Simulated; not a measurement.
# CH₄ (triplet): wave-function methods side by side at distance H1–H2 along a hydrogen transfer = 0.693 Å, cc-pVDZ

Aim: climb from Hartree-Fock through coupled cluster and multireference methods for CH₄ (triplet) at one geometry and basis, and see what each rung misses.

Program: an electronic-structure code, Gaussian basis. Level of theory: cc-pVDZ, core rule «outside noble gas», up to 1 orbitals frozen. These are calculated values, not measurements.

Plan: UHF; CCSD(T) on ROHF; CCSD(T) on UHF; BCCD(T) on ROHF; CISD; CCSDT(Q) on ROHF; CCSDT(Q) on UHF; CASSCF and MRCISD+Q, 4 electrons in 4 orbitals; CASSCF and NEVPT2, 4 electrons in 4 orbitals; CASSCF and MRCISD+Q, 8 electrons in 8 orbitals; CASSCF and NEVPT2, 8 electrons in 8 orbitals.

## (1) What is computed

The geometry derives from fragments relaxed apart (PBE0/def2-TZVP) and kept rigid, so it is no stationary point. A hydrogen atom is moved between rigid fragments.

5 atoms, charge 0, spin multiplicity 3.

Atoms are counted from 1 here; the program's logs count them from 0.

Bond lengths: H1–H2 0.693 Å, C3–H4 1.079 Å, C3–H5 1.079 Å. Angles: H4–C3–H5 134.8°.

In the tables R marks a restricted open-shell determinant and U an unrestricted one; 'valence' is the active space of 8 electrons in 8 orbitals; 'pair' is the active space of 4 electrons in 4 orbitals; energies count from the table's Hartree-Fock row.

## (2) UHF

Contents of in.yaml:

```yaml
crystal:
  periodic: [false, false, false]
  atoms:
    - {symbol: H, position_ang: [-2.152947, 0.000000, 0.000000]}
    - {symbol: H, position_ang: [-1.459947, 0.000000, 0.000000]}
    - {symbol: C, position_ang: [0.200053, 0.000000, 0.000000]}
    - {symbol: H, position_ang: [0.614521, 0.000000, 0.996161]}
    - {symbol: H, position_ang: [0.614521, 0.000000, -0.996161]}
basis:
  gaussian: {orbitals: cc-pVDZ}
magnetization: {spin_polarized: true, initial_magnetization: 2}
hamiltonian: {xc: hf}
output: {orbitals: {seedname: orbitals}}
```

Run with:

```console
$ dft run in.yaml --threads 1 --pin off --events-out ev --progress --plain --max-ram 2746MiB --backend cpu
```

The log of the run:

```text
Functional definition: HF
  name "HF"
  cite "Fock, Z. Phys. 61, 126 (1930) doi:10.1007/BF01340294"
  parent pbe
  exchange = exact_x
  correlation = 0
302 factors; integrals over basis functions are off by at most 1.4e-3 eV
mean field evaluation 1: about -1088.3053 eV, gradient 9.7e0 eV
mean field evaluation 2: about -1088.3050 eV, gradient 9.7e0 eV
mean field evaluation 4: about -1089.2604 eV, gradient 1.2e0 eV
mean field evaluation 8: about -1089.2819 eV, gradient 4.0e-2 eV
mean field -1089.28188777 eV, -40.0303710339 hartree, gradient 3.1e-5 eV, S^2 2.022735; 0 other end points of the search recorded, 0 dependent functions left out
reference -1089.28188777 eV, -40.0303710339 hartree; 6, 4 occupied and 28, 30 virtual orbitals, 302 factors
Total energy: -1089.28188777 eV, -40.0303710339 hartree
```

It took 2.1 s on 1 thread of AMD EPYC 7R13, shared host.

From the report: ⟨S²⟩ of the determinant 2.023 (pure triplet: 2.00).

## (3) CCSD(T) on ROHF

in.yaml: that of step 2 with these lines changed.

```diff
@@ -10,4 +10,4 @@
   gaussian: {orbitals: cc-pVDZ}
-magnetization: {spin_polarized: true, initial_magnetization: 2}
-hamiltonian: {xc: hf}
-output: {orbitals: {seedname: orbitals}}
+magnetization: {spin_polarized: false, initial_magnetization: 2}
+correlation: {method: ccsd_t, electrons: outside_noble_gas}
+output: {forces: true}
```

Same command.

The log of the run, shortened:

```text
Functional definition: HF
  name "HF"
  cite "Fock, Z. Phys. 61, 126 (1930) doi:10.1007/BF01340294"
  parent pbe
[...]
302 factors; integrals over basis functions are off by at most 1.4e-3 eV
[...]
mean field -1089.08827068 eV, -40.0232557371 hartree, gradient 1.1e-6 eV, S^2 2.000000; 0 other end points of the search recorded, 0 dependent functions left out
1 core orbitals not correlated: weight in the atoms' cores, before any rotation towards them, 1.000 or more for the frozen orbitals, at most 0.000 for the correlated occupied ones
reference -1089.08827068 eV, -40.0232557371 hartree; 5, 3 occupied and 28, 30 virtual orbitals, 302 factors
second order -3.47120943 eV of doubles, -0.09977607 eV of singles
cycle   1  -4.14591804 eV  change   -5.7e-1 eV  update   4.8e-2
[...]
cycle  10  -4.34891253 eV  change   -1.4e-6 eV  update   2.7e-6
perturbative correction -0.06413648 eV, -0.0023569721 hartree
[...]
Total energy: -1093.50131969 eV, -40.1854322970 hartree
Atom 0 at    -2.152947     0.000000     0.000000 Å, force    -4.167363    -0.000000    -0.000000 eV/Å
Atom 1 at    -1.459947     0.000000     0.000000 Å, force     3.098833     0.000000     0.000000 eV/Å
Atom 2 at     0.200053     0.000000     0.000000 Å, force     0.220540    -0.000000    -0.000000 eV/Å
Atom 3 at     0.614521     0.000000     0.996161 Å, force     0.423995    -0.000000     0.500195 eV/Å
Atom 4 at     0.614521     0.000000    -0.996161 Å, force     0.423995     0.000000    -0.500195 eV/Å
Dipole moment:     0.126810     0.000000     0.000000 e Å
```

Run time: 0.97 s. Hardware: 1 thread of AMD EPYC 7R13, shared host.

From the report: correlation -4.4130 eV; T1 0.023; largest double amplitude 0.04.

## (4) CCSD(T) on UHF

in.yaml: that of step 3 with these lines changed.

```diff
@@ -10,3 +10,3 @@
   gaussian: {orbitals: cc-pVDZ}
-magnetization: {spin_polarized: false, initial_magnetization: 2}
+magnetization: {spin_polarized: true, initial_magnetization: 2}
 correlation: {method: ccsd_t, electrons: outside_noble_gas}
```

Launched as before.

The log of the run, shortened:

```text
Functional definition: HF
  name "HF"
  cite "Fock, Z. Phys. 61, 126 (1930) doi:10.1007/BF01340294"
  parent pbe
[...]
302 factors; integrals over basis functions are off by at most 1.4e-3 eV
[...]
mean field -1089.28188777 eV, -40.0303710339 hartree, gradient 1.5e-6 eV, S^2 2.022735; 1 other end points of the search recorded, 0 dependent functions left out
1 core orbitals not correlated: weight in the atoms' cores, before any rotation towards them, 1.000 or more for the frozen orbitals, at most 0.000 for the correlated occupied ones
reference -1089.28188777 eV, -40.0303710339 hartree; 5, 3 occupied and 28, 30 virtual orbitals, 302 factors
second order -3.39556595 eV of doubles, -0.00000000 eV of singles
cycle   1  -3.95290111 eV  change   -5.6e-1 eV  update   4.6e-2
[...]
cycle  10  -4.15785980 eV  change   -1.2e-6 eV  update   2.7e-6
perturbative correction -0.06223002 eV, -0.0022869110 hartree
[...]
Total energy: -1093.50197759 eV, -40.1854564742 hartree
Atom 0 at    -2.152947     0.000000     0.000000 Å, force    -4.166802    -0.000000    -0.000000 eV/Å
Atom 1 at    -1.459947     0.000000     0.000000 Å, force     3.097218    -0.000000    -0.000000 eV/Å
Atom 2 at     0.200053     0.000000     0.000000 Å, force     0.223333     0.000000    -0.000000 eV/Å
Atom 3 at     0.614521     0.000000     0.996161 Å, force     0.423126    -0.000000     0.499579 eV/Å
Atom 4 at     0.614521     0.000000    -0.996161 Å, force     0.423126    -0.000000    -0.499579 eV/Å
Dipole moment:     0.126950     0.000000     0.000000 e Å
```

It took 1 s on 1 thread of AMD EPYC 7R13, shared host.

From the report: ⟨S²⟩ of the determinant 2.023 (pure triplet: 2.00); correlation -4.2201 eV; T1 0.011; largest double amplitude 0.04.

## (5) BCCD(T) on ROHF

in.yaml: that of step 4 with these lines changed.

```diff
@@ -10,4 +10,3 @@
   gaussian: {orbitals: cc-pVDZ}
-magnetization: {spin_polarized: true, initial_magnetization: 2}
-correlation: {method: ccsd_t, electrons: outside_noble_gas}
-output: {forces: true}
+magnetization: {spin_polarized: false, initial_magnetization: 2}
+correlation: {method: bccd_t, electrons: outside_noble_gas}
```

Same command.

The log of the run, shortened:

```text
Functional definition: HF
  name "HF"
  cite "Fock, Z. Phys. 61, 126 (1930) doi:10.1007/BF01340294"
  parent pbe
[...]
302 factors; integrals over basis functions are off by at most 1.4e-3 eV
[...]
mean field -1089.08827068 eV, -40.0232557371 hartree, gradient 1.1e-6 eV, S^2 2.000000; 0 other end points of the search recorded, 0 dependent functions left out
1 core orbitals not correlated: weight in the atoms' cores, before any rotation towards them, 1.000 or more for the frozen orbitals, at most 0.000 for the correlated occupied ones
reference -1089.08827068 eV, -40.0232557371 hartree; 5, 3 occupied and 28, 30 virtual orbitals, 302 factors
second order -3.47120943 eV of doubles, -0.09977607 eV of singles
cycle   1  -4.16699291 eV  change   -5.9e-1 eV  update   4.9e-2
[...]
cycle  10  -4.34809199 eV  change   -3.1e-7 eV  update   3.7e-6
perturbative correction -0.06489008 eV, -0.0023846663 hartree
Total energy: -1093.50125275 eV, -40.1854298369 hartree
```

Wall time 0.7 s (1 thread of AMD EPYC 7R13, shared host).

From the report: correlation -4.4130 eV; largest double amplitude 0.04.

## (6) CISD

in.yaml: that of step 5 with these lines changed.

```diff
@@ -11,2 +11,2 @@
 magnetization: {spin_polarized: false, initial_magnetization: 2}
-correlation: {method: bccd_t, electrons: outside_noble_gas}
+correlation: {active_space: {ras: {orbitals: [3, 2, 28], electrons: 8, max_holes: 2, max_particles: 2}, fixed_orbitals: true}}
```

Launched as before.

The log of the run:

```text
Functional definition: HF
  name "HF"
  cite "Fock, Z. Phys. 61, 126 (1930) doi:10.1007/BF01340294"
  parent pbe
  exchange = exact_x
  correlation = 0
302 factors; integrals over basis functions are off by at most 1.4e-3 eV
mean field evaluation 1: about -1088.1853 eV, gradient 1.1e1 eV
mean field evaluation 2: about -1088.1849 eV, gradient 1.1e1 eV
mean field evaluation 4: about -1089.0783 eV, gradient 1.1e0 eV
mean field evaluation 8: about -1089.0883 eV, gradient 3.7e-5 eV
mean field -1089.08827068 eV, -40.0232557371 hartree, gradient 1.1e-6 eV, S^2 2.000000; 0 other end points of the search recorded, 0 dependent functions left out
reference -1089.08827068 eV, -40.0232557371 hartree; 6, 4 occupied and 28, 30 virtual orbitals, 302 factors
state -1093.26495572 eV, -40.1767460811 hartree
Total energy: -1093.26495572 eV, -40.1767460811 hartree
```

Wall time 0.79 s (1 thread of AMD EPYC 7R13, shared host).

From the report: 17,230 determinants.

## (7) CCSDT(Q) on ROHF

in.yaml: that of step 6 with these lines changed.

```diff
@@ -11,2 +11,2 @@
 magnetization: {spin_polarized: false, initial_magnetization: 2}
-correlation: {active_space: {ras: {orbitals: [3, 2, 28], electrons: 8, max_holes: 2, max_particles: 2}, fixed_orbitals: true}}
+correlation: {method: ccsdt_q, electrons: outside_noble_gas}
```

Same command.

The log of the run, shortened:

```text
Functional definition: HF
  name "HF"
  cite "Fock, Z. Phys. 61, 126 (1930) doi:10.1007/BF01340294"
  parent pbe
[...]
587 factors; integrals over basis functions are off by at most 2.3e-7 eV
[...]
mean field -1089.08827531 eV, -40.0232559071 hartree, gradient 1.1e-6 eV, S^2 2.000000; 0 other end points of the search recorded, 0 dependent functions left out
1 core orbitals not correlated: weight in the atoms' cores, before any rotation towards them, 1.000 or more for the frozen orbitals, at most 0.000 for the correlated occupied ones
reference -1089.08827531 eV, -40.0232559071 hartree; 5, 3 occupied and 28, 30 virtual orbitals, 587 factors
second order -3.47121637 eV of doubles, -0.09977579 eV of singles
cycle   1  -4.14589651 eV  change   -5.7e-1 eV  update   5.1e-2
[...]
cycle  13  -4.42565838 eV  change    1.7e-7 eV  update   4.8e-7
perturbative correction -0.00245800 eV, -0.0000903298 hartree
Total energy: -1093.51639169 eV, -40.1859861826 hartree
```

Run time: 5 s. Hardware: 1 thread of AMD EPYC 7R13, shared host.

From the report: correlation -4.4281 eV; T1 0.023; largest double amplitude 0.04.

## (8) CCSDT(Q) on UHF

in.yaml: that of step 7 with these lines changed.

```diff
@@ -10,3 +10,3 @@
   gaussian: {orbitals: cc-pVDZ}
-magnetization: {spin_polarized: false, initial_magnetization: 2}
+magnetization: {spin_polarized: true, initial_magnetization: 2}
 correlation: {method: ccsdt_q, electrons: outside_noble_gas}
```

The command is unchanged.

The log of the run, shortened:

```text
Functional definition: HF
  name "HF"
  cite "Fock, Z. Phys. 61, 126 (1930) doi:10.1007/BF01340294"
  parent pbe
[...]
587 factors; integrals over basis functions are off by at most 2.3e-7 eV
[...]
mean field -1089.28189151 eV, -40.0303711712 hartree, gradient 1.5e-6 eV, S^2 2.022735; 1 other end points of the search recorded, 0 dependent functions left out
1 core orbitals not correlated: weight in the atoms' cores, before any rotation towards them, 1.000 or more for the frozen orbitals, at most 0.000 for the correlated occupied ones
reference -1089.28189151 eV, -40.0303711712 hartree; 5, 3 occupied and 28, 30 virtual orbitals, 587 factors
second order -3.39557245 eV of doubles, -0.00000000 eV of singles
cycle   1  -3.95288037 eV  change   -5.6e-1 eV  update   4.9e-2
[...]
cycle  14  -4.23293198 eV  change    6.3e-7 eV  update   1.9e-7
perturbative correction -0.00244073 eV, -0.0000896951 hartree
Total energy: -1093.51726422 eV, -40.1860182475 hartree
```

Run time: 4.6 s. Hardware: 1 thread of AMD EPYC 7R13, shared host.

From the report: ⟨S²⟩ of the determinant 2.023 (pure triplet: 2.00); correlation -4.2354 eV; T1 0.011; largest double amplitude 0.04.

(Part 1 of 2 ends here.)
